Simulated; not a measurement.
**AlN₂ (quartet): correlated methods under varied settings**

What do other methods and options give for AlN₂ (quartet) at this geometry, and how long do they take?

Method: the settings change from run to run; program: unnamed code, Gaussian basis.

36 further runs of the same task are left out: 14 for a known fault of the program, 9 that didn't finish, 13 set aside as unsound or not needed.

**1. The system**

The geometry is a PBE0/def2-TZVP stationary point (not a proven minimum) of the parent state, kept for this charge and spin.

3 atoms, charge 0, spin multiplicity 4.

Atoms are counted from 1 here; the program's logs count them from 0.

Bond lengths: N1–Al2 1.868 Å, Al2–N3 1.740 Å. Angles: N1–Al2–N3 180.0°.

**2. MP2 on ROHF/def2-SVP**

The input, in.yaml:

```yaml
crystal:
  periodic: [false, false, false]
  atoms:
    - {symbol: N, position_ang: [0.000000, 0.000000, 1.825500]}
    - {symbol: Al, position_ang: [0.000000, 0.000000, -0.043000]}
    - {symbol: N, position_ang: [0.000000, 0.000000, -1.782500]}
basis:
  gaussian: {orbitals: def2-SVP}
magnetization: {spin_polarized: false, initial_magnetization: 3}
correlation: {method: mp2, electrons: all}
```

On the command line:

```bash
dft run in.yaml --threads 1 --pin off --events-out ev --progress --plain --max-ram 2393MiB
```

The program printed:

```text
Functional definition: HF
  name "HF"
  cite "Fock, Z. Phys. 61, 126 (1930) doi:10.1007/BF01340294"
  parent pbe
  exchange = exact_x
  correlation = 0
438 factors; integrals over basis functions are off by at most 6.7e-4 eV
mean field evaluation 1: about -9533.3358 eV, gradient 2.5e1 eV
mean field evaluation 2: about -9533.3406 eV, gradient 2.5e1 eV
mean field evaluation 4: about -9536.0451 eV, gradient 5.1e0 eV
mean field evaluation 8: about -9536.1730 eV, gradient 2.5e-1 eV
mean field evaluation 16: about -9534.6727 eV, gradient 1.1e0 eV
mean field evaluation 32: about -9534.7783 eV, gradient 6.3e0 eV
mean field evaluation 64: about -9536.1602 eV, gradient 4.9e-1 eV
mean field evaluation 96: about -9535.4080 eV, gradient 5.5e0 eV
mean field evaluation 128: about -9534.7035 eV, gradient 4.5e0 eV
mean field -9536.17415648 eV, -350.4479363995 hartree, gradient 4.6e-6 eV, S^2 3.750000; 19 other end points of the search recorded, 0 dependent functions left out
mean field evaluation 160: about -9536.8429 eV, gradient 2.1e-4 eV
unrestricted determinant -9536.84403767 eV, -350.4725540792 hartree, S^2 4.3036
reference -9536.17415648 eV, -350.4479363995 hartree; 15, 12 occupied and 31, 34 virtual orbitals, 438 factors
second order -8.24320865 eV of doubles, -0.15452313 eV of singles
Total energy: -9544.57188825 eV, -350.7565473499 hartree
```

It took 1.5 s on 1 thread of Intel Xeon 6975P-C, shared host.

**3. CCSD(T)/def2-SVP**

in.yaml: that of step 2 with these lines changed.

```diff
@@ -9,2 +9,3 @@
 magnetization: {spin_polarized: false, initial_magnetization: 3}
-correlation: {method: mp2, electrons: all}
+hamiltonian: {xc: {name: PBE}}
+correlation: {method: ccsd_t, electrons: outside_noble_gas}
```

Same command.

The program printed, cut to the lines that bear on the results:

```text
Functional definition: PBE
  name "PBE"
  cite "Perdew, Burke & Ernzerhof, Phys. Rev. Lett. 77, 3865 (1996) doi:10.1103/PhysRevLett.77.3865"
  parent pbe
[...]
438 factors; integrals over basis functions are off by at most 6.7e-4 eV
[...]
mean field -9558.37899637 eV, -351.2639492147 hartree, gradient 1.8e-6 eV, S^2 3.750000; 14 other end points of the search recorded, 0 dependent functions left out
[...]
unrestricted determinant -9536.84403767 eV, -350.4725540792 hartree, S^2 4.3036
7 core orbitals not correlated: weight in the atoms' cores, before any rotation towards them, 1.000 or more for the frozen orbitals, at most 0.000 for the correlated occupied ones
reference -9534.23187778 eV, -350.3765589738 hartree; 8, 5 occupied and 31, 34 virtual orbitals, 438 factors
second order -10.13345731 eV of doubles, -1.17768913 eV of singles
cycle   1  -9.84527778 eV  change    -1.1e0 eV  update   8.2e-2
[...]
cycle  19  -10.62111454 eV  change   -4.3e-7 eV  update   2.6e-6
perturbative correction -0.57030728 eV, -0.0209584059 hartree
WARN: these amplitudes may be one of several solutions (largest doubles amplitude 0.10, level shift 7.83 eV)
Total energy: -9545.42329960 eV, -350.7878361400 hartree
```

Run time: 8 s. Hardware: 1 thread of Intel Xeon 6975P-C, shared host.

From the report: correlation -11.1914 eV; T1 0.055; largest double amplitude 0.10. The orbitals are Kohn-Sham ones, so correlation energy and T1 don't compare with those on Hartree-Fock orbitals. The report flags that the cluster equations may have other roots.

**4. MRCISD+Q(3,5)/STO-3G**

in.yaml: that of step 3 with these lines changed.

```diff
@@ -7,5 +7,5 @@
 basis:
-  gaussian: {orbitals: def2-SVP}
+  gaussian: {orbitals: STO-3G}
 magnetization: {spin_polarized: false, initial_magnetization: 3}
-hamiltonian: {xc: {name: PBE}}
-correlation: {method: ccsd_t, electrons: outside_noble_gas}
+correlation: {method: fic_mrcisd_q, electrons: all, active_space: {window: {electrons: 3, orbitals: 5}}}
+accuracy: high
```

Same command.

The program printed:

```text
Functional definition: HF
  name "HF"
  cite "Fock, Z. Phys. 61, 126 (1930) doi:10.1007/BF01340294"
  parent pbe
  exchange = exact_x
  correlation = 0
324 factors; integrals over basis functions are off by at most 1.2e-8 eV
mean field evaluation 1: about -9420.3538 eV, gradient 2.3e1 eV
mean field evaluation 2: about -9420.3702 eV, gradient 2.3e1 eV
mean field evaluation 4: about -9423.6365 eV, gradient 7.4e0 eV
mean field evaluation 8: about -9423.9811 eV, gradient 2.8e-1 eV
mean field evaluation 16: about -9423.9814 eV, gradient 1.4e-8 eV
mean field evaluation 32: about -9421.7637 eV, gradient 1.5e0 eV
mean field evaluation 64: about -9423.4357 eV, gradient 3.1e-1 eV
mean field evaluation 96: about -9416.1543 eV, gradient 5.4e0 eV
mean field -9423.98142572 eV, -346.3249295911 hartree, gradient 1.4e-8 eV, S^2 3.750000; 9 other end points of the search recorded, 0 dependent functions left out
reference -9423.98142572 eV, -346.3249295911 hartree; 15, 12 occupied and 4, 7 virtual orbitals, 324 factors
state -9423.98542815 eV, -346.3250766777 hartree
contracted CI cycle   1: correlation 0.00000000 eV, 0.0000000000 hartree, residual 1.18e1 eV
contracted CI cycle   2: correlation -2.74412729 eV, -0.1008448180 hartree, residual 3.41e0 eV
contracted CI cycle   3: correlation -3.21480911 eV, -0.1181420558 hartree, residual 1.87e0 eV
contracted CI cycle   4: correlation -3.32995898 eV, -0.1223737355 hartree, residual 1.01e0 eV
contracted CI cycle   5: correlation -3.36128364 eV, -0.1235248956 hartree, residual 5.34e-1 eV
contracted CI cycle   6: correlation -3.37480191 eV, -0.1240216826 hartree, residual 3.55e-1 eV
contracted CI cycle   7: correlation -3.37935391 eV, -0.1241889655 hartree, residual 2.14e-1 eV
contracted CI cycle   8: correlation -3.38037662 eV, -0.1242265493 hartree, residual 7.61e-2 eV
contracted CI cycle   9: correlation -3.38051919 eV, -0.1242317890 hartree, residual 2.86e-2 eV
contracted CI cycle  10: correlation -3.38054139 eV, -0.1242326045 hartree, residual 1.32e-2 eV
contracted CI cycle  11: correlation -3.38054574 eV, -0.1242327647 hartree, residual 5.71e-3 eV
contracted CI cycle  12: correlation -3.38054655 eV, -0.1242327943 hartree, residual 2.06e-3 eV
contracted CI cycle  13: correlation -3.38054665 eV, -0.1242327980 hartree, residual 8.48e-4 eV
contracted CI cycle  14: correlation -3.38054667 eV, -0.1242327986 hartree, residual 3.06e-4 eV
contracted CI cycle  15: correlation -3.38054667 eV, -0.1242327987 hartree, residual 1.47e-4 eV
contracted CI cycle  16: correlation -3.38054667 eV, -0.1242327987 hartree, residual 6.75e-5 eV
contracted CI cycle  17: correlation -3.38054667 eV, -0.1242327987 hartree, residual 2.85e-5 eV
contracted CI cycle  18: correlation -3.38054667 eV, -0.1242327987 hartree, residual 1.38e-5 eV
contracted CI cycle  19: correlation -3.38054667 eV, -0.1242327987 hartree, residual 6.55e-6 eV
contracted CI cycle  20: correlation -3.38054667 eV, -0.1242327987 hartree, residual 3.19e-6 eV
contracted CI cycle  21: correlation -3.38054667 eV, -0.1242327987 hartree, residual 1.65e-6 eV
contracted CI cycle  22: correlation -3.38054667 eV, -0.1242327987 hartree, residual 8.28e-7 eV
contracted CI cycle  23: correlation -3.38054667 eV, -0.1242327987 hartree, residual 4.14e-7 eV
contracted CI cycle  24: correlation -3.38054667 eV, -0.1242327987 hartree, residual 2.38e-7 eV
contracted CI cycle  25: correlation -3.38054667 eV, -0.1242327987 hartree, residual 1.23e-7 eV
state -9423.98542815 eV, -346.3250766777 hartree; corrected -9428.06132163 eV, -346.4748630005 hartree
state -9423.44536782 eV, -346.3052298268 hartree
contracted CI cycle   1: correlation 0.00000000 eV, 0.0000000000 hartree, residual 1.14e1 eV
contracted CI cycle   2: correlation -2.61702179 eV, -0.0961737768 hartree, residual 3.33e0 eV
contracted CI cycle   3: correlation -3.11964955 eV, -0.1146450064 hartree, residual 2.15e0 eV
contracted CI cycle   4: correlation -3.31737614 eV, -0.1219113246 hartree, residual 1.49e0 eV
contracted CI cycle   5: correlation -3.39789049 eV, -0.1248701722 hartree, residual 1.00e0 eV
contracted CI cycle   6: correlation -3.43723244 eV, -0.1263159622 hartree, residual 5.91e-1 eV
contracted CI cycle   7: correlation -3.45196330 eV, -0.1268573116 hartree, residual 3.65e-1 eV
contracted CI cycle   8: correlation -3.45554141 eV, -0.1269888044 hartree, residual 1.77e-1 eV
contracted CI cycle   9: correlation -3.45627553 eV, -0.1270157831 hartree, residual 6.66e-2 eV
contracted CI cycle  10: correlation -3.45639714 eV, -0.1270202519 hartree, residual 3.15e-2 eV
contracted CI cycle  11: correlation -3.45642035 eV, -0.1270211049 hartree, residual 1.30e-2 eV
contracted CI cycle  12: correlation -3.45642407 eV, -0.1270212416 hartree, residual 5.04e-3 eV
contracted CI cycle  13: correlation -3.45642475 eV, -0.1270212668 hartree, residual 2.47e-3 eV
contracted CI cycle  14: correlation -3.45642490 eV, -0.1270212724 hartree, residual 1.21e-3 eV
contracted CI cycle  15: correlation -3.45642495 eV, -0.1270212740 hartree, residual 5.59e-4 eV
contracted CI cycle  16: correlation -3.45642496 eV, -0.1270212742 hartree, residual 2.55e-4 eV
contracted CI cycle  17: correlation -3.45642496 eV, -0.1270212743 hartree, residual 1.21e-4 eV
contracted CI cycle  18: correlation -3.45642496 eV, -0.1270212743 hartree, residual 8.09e-5 eV
contracted CI cycle  19: correlation -3.45642496 eV, -0.1270212743 hartree, residual 4.71e-5 eV
contracted CI cycle  20: correlation -3.45642496 eV, -0.1270212743 hartree, residual 2.15e-5 eV
contracted CI cycle  21: correlation -3.45642496 eV, -0.1270212743 hartree, residual 8.60e-6 eV
contracted CI cycle  22: correlation -3.45642496 eV, -0.1270212743 hartree, residual 3.40e-6 eV
contracted CI cycle  23: correlation -3.45642496 eV, -0.1270212743 hartree, residual 1.33e-6 eV
contracted CI cycle  24: correlation -3.45642496 eV, -0.1270212743 hartree, residual 5.87e-7 eV
state -9423.44536782 eV, -346.3052298268 hartree; corrected -9428.25472007 eV, -346.4819702621 hartree
state -9423.44536782 eV, -346.3052298268 hartree; corrected -9428.25472007 eV, -346.4819702621 hartree
WARN: the results are in doubt because another end's mean lies 0.540 eV lower, and its corrected mean 0.193 eV higher
Total energy: -9428.25472007 eV, -346.4819702621 hartree
In doubt: another end's mean lies 0.540 eV lower, and its corrected mean 0.193 eV higher
```

Run time: 3.2 s. Hardware: 1 thread of Intel Xeon 6975P-C, shared host.

From the report: 10 determinants; active occupations 1.00, 1.00, 1.00, 0.00, 0.00. The program marks this result as in doubt; its last lines say why.

**5. MRCISD+Q(5,7)/STO-3G**

in.yaml: that of step 4 with these lines changed.

```diff
@@ -9,3 +9,3 @@
 magnetization: {spin_polarized: false, initial_magnetization: 3}
-correlation: {method: fic_mrcisd_q, electrons: all, active_space: {window: {electrons: 3, orbitals: 5}}}
-accuracy: high
+correlation: {method: fic_mrcisd_q, electrons: outside_noble_gas, active_space: {window: {electrons: 5, orbitals: 7}}}
+scf: {lower_state_search: light}
```

Launched as before.

The program printed, cut to the lines that bear on the results:

```text
Functional definition: HF
  name "HF"
  cite "Fock, Z. Phys. 61, 126 (1930) doi:10.1007/BF01340294"
  parent pbe
[...]
223 factors; integrals over basis functions are off by at most 3.2e-5 eV
[...]
mean field -9423.98133222 eV, -346.3249261550 hartree, gradient 1.9e-6 eV, S^2 3.750000; 9 other end points of the search recorded, 0 dependent functions left out
reference -9423.98133222 eV, -346.3249261550 hartree; 15, 12 occupied and 4, 7 virtual orbitals, 223 factors
state -9425.17470968 eV, -346.3687819679 hartree
contracted CI cycle   1: correlation 0.00000000 eV, 0.0000000000 hartree, residual 8.50e0 eV
contracted CI cycle   2: correlation -2.00663354 eV, -0.0737424224 hartree, residual 2.62e0 eV
contracted CI cycle   3: correlation -2.27548442 eV, -0.0836225099 hartree, residual 1.21e0 eV
contracted CI cycle   4: correlation -2.32301535 eV, -0.0853692394 hartree, residual 5.71e-1 eV
contracted CI cycle   5: correlation -2.33531324 eV, -0.0858211786 hartree, residual 3.23e-1 eV
contracted CI cycle   6: correlation -2.33947538 eV, -0.0859741346 hartree, residual 1.77e-1 eV
contracted CI cycle   7: correlation -2.34054602 eV, -0.0860134798 hartree, residual 8.94e-2 eV
contracted CI cycle   8: correlation -2.34083068 eV, -0.0860239410 hartree, residual 4.65e-2 eV
contracted CI cycle   9: correlation -2.34090611 eV, -0.0860267126 hartree, residual 2.38e-2 eV
contracted CI cycle  10: correlation -2.34092428 eV, -0.0860273806 hartree, residual 1.12e-2 eV
contracted CI cycle  11: correlation -2.34092772 eV, -0.0860275070 hartree, residual 4.35e-3 eV
contracted CI cycle  12: correlation -2.34092830 eV, -0.0860275282 hartree, residual 1.91e-3 eV
contracted CI cycle  13: correlation -2.34092842 eV, -0.0860275329 hartree, residual 9.23e-4 eV
state -9425.17470968 eV, -346.3687819679 hartree; corrected -9427.79717702 eV, -346.4651558652 hartree
Total energy: -9427.79717702 eV, -346.4651558652 hartree
```

It took 3.3 s on 1 thread of Intel Xeon 6975P-C, shared host.

From the report: 245 determinants; active occupations 1.83, 1.01, 1.00, 0.98, 0.16, 0.02, 0.00.

**6. HF/cc-pVDZ**

The input, in.yaml:

```yaml
crystal:
  periodic: [false, false, false]
  atoms:
    - {symbol: N, position_ang: [0.000000, 0.000000, 1.825500]}
    - {symbol: Al, position_ang: [0.000000, 0.000000, -0.043000]}
    - {symbol: N, position_ang: [0.000000, 0.000000, -1.782500]}
basis:
  gaussian: {orbitals: cc-pVDZ}
magnetization: {spin_polarized: false, initial_magnetization: 3}
hamiltonian: {xc: hf}
scf: {lower_state_search: light}
output: {forces: true, orbitals: {seedname: orbitals}}
```

The command is unchanged.

The program printed, cut to the lines that bear on the results:

```text
Functional definition: HF
  name "HF"
  cite "Fock, Z. Phys. 61, 126 (1930) doi:10.1007/BF01340294"
  parent pbe
[...]
454 factors; integrals over basis functions are off by at most 3.6e-4 eV
[...]
mean field -9541.10119951 eV, -350.6290018912 hartree, gradient 1.8e-5 eV, S^2 3.750000; 3 other end points of the search recorded, 0 dependent functions left out
[...]
reference -9541.10119951 eV, -350.6290018912 hartree; 15, 12 occupied and 31, 34 virtual orbitals, 454 factors
Total energy: -9541.10119951 eV, -350.6290018912 hartree
Atom 0 at     0.000000     0.000000     1.825500 Å, force     0.000000    -0.000000     0.384443 eV/Å
Atom 1 at     0.000000     0.000000    -0.043000 Å, force    -0.000000     0.000000    -0.835955 eV/Å
Atom 2 at     0.000000     0.000000    -1.782500 Å, force    -0.000000    -0.000000     0.451513 eV/Å
Dipole moment:     0.000000    -0.000000     0.691709 e Å
```

It took 1.4 s on 1 thread of Intel Xeon 6975P-C, shared host.

**7. CCSDT(Q)/B on ROHF/STO-3G**

The input, in.yaml:

```yaml
crystal:
  periodic: [false, false, false]
  atoms:
    - {symbol: N, position_ang: [0.000000, 0.000000, 1.825500]}
    - {symbol: Al, position_ang: [0.000000, 0.000000, -0.043000]}
    - {symbol: N, position_ang: [0.000000, 0.000000, -1.782500]}
basis:
  gaussian: {orbitals: STO-3G, point_charges: [{charge: 0.50, position_ang: [4.296, 0.731, 0.356]}]}
magnetization: {spin_polarized: false, initial_magnetization: 3}
correlation: {method: ccsdt_q_b, electrons: outside_noble_gas, diis_vectors: 2}
output: {forces: true}
```

Launched as before.

The program printed, cut to the lines that bear on the results:

```text
Functional definition: HF
  name "HF"
  cite "Fock, Z. Phys. 61, 126 (1930) doi:10.1007/BF01340294"
  parent pbe
[...]
318 factors; integrals over basis functions are off by at most 2.7e-8 eV
[...]
mean field -9423.85689582 eV, -346.3203532018 hartree, gradient 4.4e-8 eV, S^2 3.750000; 20 other end points of the search recorded, 0 dependent functions left out
[...]
determinant -9423.85689582 eV, -346.3203532018 hartree, with singles and doubles -9427.35940812 eV, -346.4490681547 hartree
determinant -9423.82466526 eV, -346.3191687506 hartree, with singles and doubles -9427.31152015 eV, -346.4473083041 hartree
determinant -9423.34422227 eV, -346.3015127964 hartree, with singles and doubles -9426.98122677 eV, -346.4351702463 hartree
determinant -9422.35737698 eV, -346.2652469008 hartree, with singles and doubles -9427.47806042 eV, -346.4534285462 hartree
[...]
unrestricted determinant -9424.68269071 eV, -346.3507006041 hartree, S^2 4.4011
7 core orbitals not correlated: weight in the atoms' cores, before any rotation towards them, 0.999 or more for the frozen orbitals, at most 0.000 for the correlated occupied ones
reference -9423.85689582 eV, -346.3203532018 hartree; 8, 5 occupied and 4, 7 virtual orbitals, 318 factors
second order -2.50472732 eV of doubles, -0.06014497 eV of singles
cycle   1  -2.71263382 eV  change   -1.4e-1 eV  update   1.8e-1
[...]
cycle  10  -3.99873430 eV  change    3.3e-8 eV  update   1.2e-8
perturbative correction 0.01226149 eV, 0.0004506013 hartree
[...]
Total energy: -9427.84336864 eV, -346.4668533758 hartree
Atom 0 at     0.000000     0.000000     1.825500 Å, force     0.047585     0.008097    -0.254258 eV/Å
Atom 1 at     0.000000     0.000000    -0.043000 Å, force    -0.150002    -0.025524     1.406613 eV/Å
Atom 2 at     0.000000     0.000000    -1.782500 Å, force     0.057431     0.009772    -1.153974 eV/Å
Dipole moment:    -0.038814    -0.006605     0.113056 e Å
```

It took 19 s on 1 thread of Intel Xeon 6975P-C, shared host; peak memory 0.27 GiB.

From the report: correlation -3.9865 eV; T1 0.094; largest double amplitude 0.19.

**8. The runs in one table**

 † marks a result that the program doubts.

| level | correlated | functions | energy (eV) | time |
| --- | --- | --- | --- | --- |
| MP2 on ROHF/def2-SVP | all | 46 | -9544.5719 | 1.5 s |
| CCSD(T)/def2-SVP (on PBE orbitals) † | outside noble gas | 46 | -9545.4233 | 8 s |
| MRCISD+Q(3,5)/STO-3G † | all | 19 | -9428.2547 | 3.2 s |
| MRCISD+Q(5,7)/STO-3G | outside noble gas | 19 | -9427.7972 | 3.3 s |
| HF/cc-pVDZ |  | 46 | -9541.1012 | 1.4 s |
| CCSDT(Q)/B on ROHF/STO-3G (beside a point charge) | outside noble gas | 19 | -9427.8434 | 19 s |

**9. Summary of results**

| quantity | value |
| --- | --- |
| runs | 6 |
| quickest | HF/cc-pVDZ, 1.4 s |
| slowest | CCSDT(Q)/B on ROHF/STO-3G (beside a point charge), 19 s |

Total energies in different bases, with other cores or another treatment of relativity can't be set against each other. CCSDT(Q)/B on ROHF/STO-3G (beside a point charge) took 14 times as long as HF/cc-pVDZ; the jobs differ in more than the method.
